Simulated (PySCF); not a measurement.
# BHLYP/def2-TZVPPD run of N2 (nitrogen)

What is the energy change on altering one bond length of N2 (nitrogen) at BHLYP/def2-TZVPPD? 

The calculation is run with PySCF 2.14.0.

3 further runs of the same task are left out: 3 set aside as unsound or not needed. Runs told in other sessions of the task aren't counted.

### Step 1. The system as given

N2 has 2 atoms, charge 0, and is taken as a singlet. As SMILES, `N#N`. Geometry: relaxed at PBE0-D4/def2-TZVP.

Bond lengths: N1–N2 1.090 Å.

### Step 2. The energy at BHLYP/def2-TZVPPD

input.py reads:

```python
from pyscf import gto, dft

mol = gto.M(
    atom='''
N      0.879668    -0.284026     0.453156
N     -0.879668     0.284026    -0.453156
''',
    basis='def2-tzvppd',
    charge=0,
    verbose=4,
    max_memory=1860,
    unit='bohr',
)

calc0 = dft.RKS(mol)
calc0.xc = 'bhandhlyp'
calc0.conv_tol = 1e-10
calc0.grids.level = 5
calc0.kernel()
if not calc0.converged:
    calc0 = calc0.newton().run(calc0.mo_coeff, calc0.mo_occ)

e_final = calc0.e_tot
print('E(%s) = %.9f' % ('BHLYP', e_final))
```

On the command line:

```bash
$ OMP_NUM_THREADS=1 python input.py
```

Standard output:

```text
PySCF version 2.14.0

[INPUT] num. atoms = 2
[INPUT] num. electrons = 14
[INPUT] charge = 0
[INPUT] spin (= nelec alpha-beta = 2S) = 0
[INPUT] symmetry False subgroup None
[INPUT] Mole.unit = bohr
[INPUT] Symbol           X                Y                Z      unit          X                Y                Z       unit  Magmom
[INPUT]  1 N      0.465500258776  -0.150300086509   0.239799828192 AA    0.879668000000  -0.284026000000   0.453156000000 Bohr   0.0
[INPUT]  2 N     -0.465500258776   0.150300086509  -0.239799828192 AA   -0.879668000000   0.284026000000  -0.453156000000 Bohr   0.0

nuclear repulsion = 23.7983343823941
number of shells = 26
number of NR pGTOs = 104
number of NR cGTOs = 74
basis = def2-tzvppd
ecp = {}

******** <class 'pyscf.dft.rks.RKS'> ********
method = RKS
initial guess = minao
damping factor = 0
level_shift factor = 0
DIIS = <class 'pyscf.scf.diis.CDIIS'>
diis_start_cycle = 1
diis_space = 8
diis_damp = 0
SCF conv_tol = 1e-10
SCF conv_tol_grad = None
SCF max_cycles = 50
direct_scf = True
direct_scf_tol = 1e-13
XC library pyscf.dft.libxc version 7.0.0
    S. Lehtola, C. Steigemann, M. J.T. Oliveira, and M. A.L. Marques.,  SoftwareX 7, 1–5 (2018)
XC functionals = bhandhlyp
    Defined through Gaussian implementation.
radial grids:
    Treutler-Ahlrichs [JCP 102, 346 (1995); DOI:10.1063/1.469408] (M4) radial grids

becke partition: Becke, JCP 88, 2547 (1988); DOI:10.1063/1.454033
pruning grids: <function nwchem_prune>
grids dens level: 5
symmetrized grids: False
atomic radii adjust function: <function treutler_atomic_radii_adjust>
small_rho_cutoff = 0
Set gradient conv threshold to 1e-05
Initial guess from minao.
tot grids = 84232
init E= -109.630249787194
  HOMO = -0.405661285486538  LUMO = -0.0141317295204746  gap/eV = 10.65406
cycle= 1 E= -109.506967503822  delta_E= 0.123  |g|= 0.154  |ddm|= 1.28
  HOMO = -0.541546875888805  LUMO = 0.0103330383732904  gap/eV = 15.01742
cycle= 2 E= -109.511591316709  delta_E= -0.00462  |g|= 0.0729  |ddm|= 0.122
  HOMO = -0.518425157351046  LUMO = 0.0328728951549784  gap/eV = 15.00158
cycle= 3 E= -109.512591047656  delta_E= -0.001  |g|= 0.00685  |ddm|= 0.0473
  HOMO = -0.520973825551067  LUMO = 0.0319735111480431  gap/eV = 15.04646
cycle= 4 E= -109.512604082505  delta_E= -1.3e-05  |g|= 0.000787  |ddm|= 0.00859
  HOMO = -0.52090360672728  LUMO = 0.0320336581107215  gap/eV = 15.04619
cycle= 5 E= -109.512604190189  delta_E= -1.08e-07  |g|= 0.000102  |ddm|= 0.0016
  HOMO = -0.520948960626924  LUMO = 0.0320078505075777  gap/eV = 15.04672
cycle= 6 E= -109.512604193202  delta_E= -3.01e-09  |g|= 6.39e-06  |ddm|= 0.000272
  HOMO = -0.520948576488698  LUMO = 0.0320091426311285  gap/eV = 15.04675
cycle= 7 E= -109.512604193219  delta_E= -1.71e-11  |g|= 4.89e-07  |ddm|= 2.81e-05
  HOMO = -0.520948566224686  LUMO = 0.0320091851043813  gap/eV = 15.04675
Extra cycle  E= -109.512604193219  delta_E= 6.82e-13  |g|= 9.21e-08  |ddm|= 1.08e-06
converged SCF energy = -109.512604193219
E(BHLYP) = -109.512604193
```

It took 3.6 s on 1 thread of Arm Neoverse V1, shared host; peak memory 0.33 GiB.

### Step 3. The distorted shape at the same level

input.py reads:

```python
from pyscf import gto, dft

mol = gto.M(
    atom='''
N      2.287128    -0.738465     1.178203
N     -0.879668     0.284026    -0.453156
''',
    verbose=3,
    unit='bohr',
    max_memory=1860,
    basis='def2-tzvppd',
)

mf = dft.RKS(mol)
mf.xc = 'bhandhlyp'
mf.conv_tol = 1e-10
mf.grids.level = 5
mf.kernel()
if not mf.converged:
    mf = mf.newton().run(mf.mo_coeff, mf.mo_occ)

energy = mf.e_tot
print('E(%s) = %.9f' % ('BHLYP', energy))
```

On the command line:

```bash
$ OMP_NUM_THREADS=1 python input.py
```

Standard output:

```text
converged SCF energy = -109.005949231155
E(BHLYP) = -109.005949231
```

Wall time 3.9 s (1 thread of Arm Neoverse V1, shared host); peak memory 0.33 GiB.

### Step 4. Results

At BHLYP/def2-TZVPPD:

```
                                                         quantity          value
                                        first shape: total energy  -109.51260 Eh
                                       first shape: dipole moment         0.00 D
                                         first shape: HOMO energy      -14.18 eV
                                         first shape: LUMO energy        0.87 eV
                                       first shape: HOMO–LUMO gap       15.05 eV
                                    distorted shape: total energy  -109.00595 Eh
                                   distorted shape: dipole moment         0.00 D
                                     distorted shape: HOMO energy      -10.15 eV
                                     distorted shape: LUMO energy       -4.96 eV
                                   distorted shape: HOMO–LUMO gap        5.19 eV
energy change with the N1–N2 bond stretched from 1.090 to 1.961 Å      13.787 eV
```

**Reading.** With the N1–N2 bond stretched from 1.090 to 1.961 Å the energy rises by 13.79 eV (318 kcal/mol). The first shape isn't relaxed at this level, so the change isn't measured from a minimum. A restricted reference can't describe the breaking bond well at this length.
